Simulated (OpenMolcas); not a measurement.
# One shape, several levels: H2O (water)

We compute a comparison of 6 runs (HF/3-21G, PBE/3-21G, PBE0/3-21G, SVWN5/3-21G, UPBE/3-21G, MP2/3-21G) of H2O (water). 

The results are computed with OpenMolcas 26.06.

**What is known from experiment.**

The water molecule has been measured as vapour, isolated in solid neon, and enclosed singly in $\mathrm{C_{60}}$, where the cage alters its properties.

Infrared absorption of solid $\mathrm{H_2O@C_{60}}$ at 5 K puts the bending fundamental $\nu_2$ at $1569.2\ \mathrm{cm^{-1}}$ for ortho and $1571.0\ \mathrm{cm^{-1}}$ for para water, and the symmetric stretch $\nu_1$ at $3573.2$ and $3573.7\ \mathrm{cm^{-1}}$ respectively [2]. The antisymmetric stretch $\nu_3$, an average of two rovibrational lines, is $3659.6\ \mathrm{cm^{-1}}$ [2]. Combination bands lie at $5205.2$ ($\nu_2+\nu_3$), $6716.6$ ($2\nu_2+\nu_3$, 10 K) and $7065.8\ \mathrm{cm^{-1}}$ ($\nu_1+\nu_3$) [2]. The overtones $2\nu_2$, $3105.5\ \mathrm{cm^{-1}}$ at 10 K, and $2\nu_1$, $7027.0\ \mathrm{cm^{-1}}$, are estimates from para lines less their rotational energy [2]. Relative to free water, the cage lowers the bend and its overtone by 1.6% and the other frequencies by about 2.4% [2]. In solid neon at 6.5 K, a water band in the bending region appears at $1595.9\ \mathrm{cm^{-1}}$ [3]. Anharmonicity places the fundamentals of free water below its harmonic wavenumbers, by roughly $180\ \mathrm{cm^{-1}}$ for the stretches and $50\ \mathrm{cm^{-1}}$ for the bend, and the cage shift is additional.

The caged molecule also absorbs at $110\ \mathrm{cm^{-1}}$ through quantised motion of its centre of mass [2]. Fitted ground-state rotational constants, which absorb translation–rotation coupling, are $A=24.15\pm0.17$, $B=15.3\pm0.8$ and $C=8.48\pm0.07\ \mathrm{cm^{-1}}$ [2]. The dipole moment is $0.50\pm0.05$ D from infrared intensities, against $0.51\pm0.05$ D from earlier dielectric measurements [2]. Both are about a quarter of the free-molecule value, a reduction ascribed to the opposing dipole induced in the cage [2].

For $\mathrm{H_2{}^{17}O}$ vapour at 0.1–0.3 Pa, Lamb-dip spectroscopy gives $216698971.73\pm0.02$ MHz for the $1_{11}\leftarrow0_{00}$ line of the $(200)\leftarrow(000)$ overtone, with hyperfine structure removed [4]. This is a single rovibrational line, not the band origin. The $^{17}\mathrm{O}$ quadrupole coupling constants in the excited (200) state are $\chi_{aa}=-8.86\pm0.09$ and $\chi_{bb}=-1.86\pm0.14$ MHz, with $3\sigma$ uncertainties [4].

Electron impact gives an appearance energy of $12.6\pm0.5$ eV for $\mathrm{H_2O^+}$, measured on residual water from a copper carboxylate sample [5]. Emission from excited $\mathrm{H_2O^+}$ in high bending levels begins at $15.8\pm0.3$ eV, compared with an earlier $15.0\pm0.5$ eV [1]; these are not lowest ionisation energies.

Dissociation to $\mathrm{OH}(A\,^2\Sigma^+)$ has an emission threshold of $9.4\pm0.3$ eV, just above the thermochemical minimum, while an earlier measurement gave $9.0\pm0.3$ eV [1]. The two agree within their uncertainties. Balmer-$\alpha$ emission from the hydrogen fragment starts at $17.74\pm0.3$ eV, and emission from $\mathrm{OH^+}(A\,^3\Pi)$ at about $23.0\pm0.3$ eV [1]. The latter exceeds its thermochemical minimum by more than 1 eV, so it is better read as an onset of detectable emission than as a reaction energy.

Sources

[1] "Diagnostics of collisions between electrons and water molecules in near-ultraviolet and visible wavelengths" (2019, arXiv:1909.08878)
[2] "Infrared spectroscopy of endohedral water in C$_{60}$" (2021, arXiv:2102.06389)
[3] "Separate silicate and carbonaceous solids formed from mixed atomic and molecular species diffusing in neon ice" (2020, arXiv:2002.10728)
[4] "Hyperfine-Resolved Near-Infrared Spectra of H217O" (2021, doi:10.1021/acs.jpca.1c05681)
[5] "Electron interaction with copper(II) carboxylate compounds" (2018, doi:10.3762/bjnano.9.38)

This is context; the session makes no direct comparison.

## Step 1: The structure to begin with

H2O has 3 atoms, charge 0, and is taken as a singlet. SMILES: `O`. The O1–H2 distance was set to 1.199 Å, away from the relaxed value.

Bond lengths: O1–H3 0.960 Å. A long bond or contact: O1–H2 1.199 Å.

## Step 2: The energy at HF/3-21G (run 1)

The input, input.xyz:

```xyz
3

O     -0.495039     0.113132    -0.254598
H      0.466500     0.548400     0.315300
H     -0.356139    -0.835668    -0.288698
```

The input, job.input:

```
* H2O Hartree-Fock
&GATEWAY
BasLib
$CurrDir
Coord
input.xyz
Basis
3-21G
Group
NoSym
&SEWARD
&SCF
Thresholds
1e-10 1e-07 1e-07 1e-05
PrOrbitals
1 1
```

The basis set 3-21G is read from a file made from the Basis Set Exchange's data (not shown).

Started as:

```
$ export MOLCAS_MEM=1860
$ pymolcas job.input > job.log
```

The program printed:

```text
--- Start Module: gateway ---
[...]
--- Stop Module: gateway /rc=_RC_ALL_IS_WELL_ ---
--- Start Module: seward ---
[...]
      Basis functions           13
--- Stop Module: seward /rc=_RC_ALL_IS_WELL_ ---
--- Start Module: scf ---
[...]
       Convergence after  11 Iterations
[...]
::    Total SCF energy                                -75.5533859097
[...]
      Total spin, S                                     0.0000000000
[...]
      Total electronic charge=   10.000000
      Total            charge=   -0.000000
[...]
      Dipole Moment (debye):
      Origin of the operator (angstrom)=   -0.4335    0.0844   -0.2246
                   X=  1.8408E+00               Y= -1.2643E+00               Z=  8.4965E-01           Total=  2.3894E+00
      Quadrupole Moment (debye*angstrom):
[...]
--- Stop Module: scf /rc=_RC_ALL_IS_WELL_ ---
[...]
```

It took 1.5 s on 1 thread of Arm Neoverse V1, shared host; peak memory 0.37 GiB.

## Step 3: A single-point energy at PBE/3-21G (run 2)

input.xyz is that of step 2.

The input, job.input:

```
>>> EXPORT MOLCAS_PRINT=2
&gateway
baslib = $CurrDir
coord = input.xyz
basis = 3-21G
group = NoSym
&seward
gridinput
Grid=UltraFine
End of Grid
&scf
ksdft = PBE
thresholds = 1e-10 1e-07 1e-07 1e-05
prorbitals = 1 1
```

The basis set 3-21G is read from a file made from the Basis Set Exchange's data (not shown).

Started as:

```
$ export MOLCAS_MEM=1860
$ pymolcas job.input > job.log
```

The program printed:

```text
--- Start Module: gateway ---
[...]
--- Stop Module: gateway /rc=_RC_ALL_IS_WELL_ ---
--- Start Module: seward ---
[...]
      Basis functions           13
--- Stop Module: seward /rc=_RC_ALL_IS_WELL_ ---
--- Start Module: scf ---
[...]
       Convergence after  10 Iterations
[...]
::    Total KS-DFT energy                             -75.8653922708
[...]
      Total spin, S                                     0.0000000000
[...]
      Total electronic charge=   10.000000
      Total            charge=   -0.000000
[...]
      Dipole Moment (debye):
      Origin of the operator (angstrom)=   -0.4335    0.0844   -0.2246
                   X=  1.6010E+00               Y= -1.1559E+00               Z=  7.3248E-01           Total=  2.1061E+00
      Quadrupole Moment (debye*angstrom):
[...]
--- Stop Module: scf /rc=_RC_ALL_IS_WELL_ ---
[...]
```

Run time: 2.8 s. Hardware: 1 thread of Arm Neoverse V1, shared host; peak memory 0.37 GiB.

Run 3 isn't shown in full; the table further down has it.

## Step 4: A single-point energy at SVWN5/3-21G (run 4)

input.xyz is that of step 3.

The input, job.input:

```
&GATEWAY
 BasLib = $CurrDir
 Coord = input.xyz
 Basis = 3-21G
 Group = NoSym

&SEWARD
 GridInput
 Grid=UltraFine
 End of Grid

&SCF
 KSDFT = SVWN5
 Thresholds = 1e-10 1e-07 1e-07 1e-05
 PrOrbitals = 1 1
```

The basis set 3-21G is read from a file made from the Basis Set Exchange's data (not shown).

Started as:

```
$ export MOLCAS_MEM=1860
$ pymolcas job.input > job.log
```

The program printed:

```text
--- Start Module: gateway ---
[...]
--- Stop Module: gateway /rc=_RC_ALL_IS_WELL_ ---
--- Start Module: seward ---
[...]
      Basis functions           13
--- Stop Module: seward /rc=_RC_ALL_IS_WELL_ ---
--- Start Module: scf ---
[...]
       Convergence after  10 Iterations
[...]
::    Total KS-DFT energy                             -75.3893603608
[...]
      Total spin, S                                     0.0000000000
[...]
      Total electronic charge=   10.000000
      Total            charge=   -0.000000
[...]
      Dipole Moment (debye):
      Origin of the operator (angstrom)=   -0.4335    0.0844   -0.2246
                   X=  1.6873E+00               Y= -1.1899E+00               Z=  7.7523E-01           Total=  2.2055E+00
      Quadrupole Moment (debye*angstrom):
[...]
--- Stop Module: scf /rc=_RC_ALL_IS_WELL_ ---
[...]
```

Wall time 2.6 s (1 thread of Arm Neoverse V1, shared host); peak memory 0.37 GiB.

Run 5 isn't shown in full; the table further down has it.

## Step 5: A single-point energy at MP2/3-21G (run 6)

input.xyz is that of step 4.

The input, job.input:

```
* H2O MP2
>>> EXPORT MOLCAS_PRINT=2

&GATEWAY
  BasLib = $CurrDir
  Coord = input.xyz
  Basis = 3-21G
  Group = NoSym

&SEWARD

&SCF
  Thresholds = 1e-10 1e-07 1e-07 1e-05
  PrOrbitals = 1 1

&MBPT2
  Frozen = 1
```

The basis set 3-21G is read from a file made from the Basis Set Exchange's data (not shown).

Started as:

```
$ export MOLCAS_MEM=1860
$ pymolcas job.input > job.log
```

The program printed:

```text
--- Start Module: gateway ---
[...]
--- Stop Module: gateway /rc=_RC_ALL_IS_WELL_ ---
[...]
      Basis functions           13
[...]
--- Start Module: scf ---
[...]
       Convergence after  11 Iterations
[...]
::    Total SCF energy                                -75.5533859097
[...]
      Total spin, S                                     0.0000000000
[...]
      Total electronic charge=   10.000000
      Total            charge=   -0.000000
[...]
      Dipole Moment (debye):
      Origin of the operator (angstrom)=   -0.4335    0.0844   -0.2246
                   X=  1.8408E+00               Y= -1.2643E+00               Z=  8.4965E-01           Total=  2.3894E+00
      Quadrupole Moment (debye*angstrom):
[...]
--- Stop Module: scf /rc=_RC_ALL_IS_WELL_ ---
--- Start Module: mbpt2 ---
[...]
WARNING!
Default frozen orbitals as non valence orbitals is overwritten by user input.
Default values:   1
[...]
       Reference weight ( Cref**2 )         =        0.96375
::    Total MBPT2 energy                              -75.6830641929
[...]
      Total MBPT2 calculations                           0.04      0.03
--- Stop Module: mbpt2 /rc=_RC_ALL_IS_WELL_ ---
[...]
```

It took 1.6 s on 1 thread of Arm Neoverse V1, shared host; peak memory 0.37 GiB.

## Step 6: The series

| run | level | integration grid | scramble | energy (Eh) | dipole moment (D) of the reference | HOMO energy (eV) | LUMO energy (eV) | wall time |
| --- | --- | --- | --- | --- | --- | --- | --- | --- |
| 1 | HF/3-21G | – | – | -75.553386 | 2.39 | -12.99 | 5.58 | 1.5 s |
| 2 | PBE/3-21G | UltraFine | – | -75.865392 | 2.11 | -5.09 | 0.20 | 2.8 s |
| 3 | PBE0/3-21G | UltraFine | – | -75.867932 | 2.22 | -7.33 | 1.40 | 2.9 s |
| 4 | SVWN5/3-21G | UltraFine | – | -75.389360 | 2.21 | -5.04 | 0.16 | 2.6 s |
| 5 | UPBE/3-21G | UltraFine | 0.25 | -75.865392 | 2.11 | -5.09 | 0.20 | 4.2 s |
| 6 | MP2/3-21G | – | – | -75.683064 | 2.39 | -12.99 | 5.58 | 1.6 s |

## Step 7: Summary of results

```
                                         quantity         value
                              run 6: total energy  -75.68306 Eh
        run 6: dipole moment (mean-field density)        2.39 D
       run 6: HOMO energy (Hartree–Fock orbitals)     -12.99 eV
       run 6: LUMO energy (Hartree–Fock orbitals)       5.58 eV
     run 6: HOMO–LUMO gap (Hartree–Fock orbitals)      18.57 eV
run 6: correlation energy (1 core orbital frozen)    -129.7 mEh
```

**Reading.** Over runs 1, 2, 3, 4, 5 the dipole moment (its size) runs from 2.11 D (PBE/3-21G) to 2.39 D (HF/3-21G). Over runs 1, 2, 3, 4, 5 the HOMO–LUMO gap runs from 5.20 eV (SVWN5/3-21G) to 18.57 eV (HF/3-21G). Exact exchange widens orbital gaps. Totals of different functionals can't be ranked against each other. All runs together took 16 s, the longest 4.2 s.
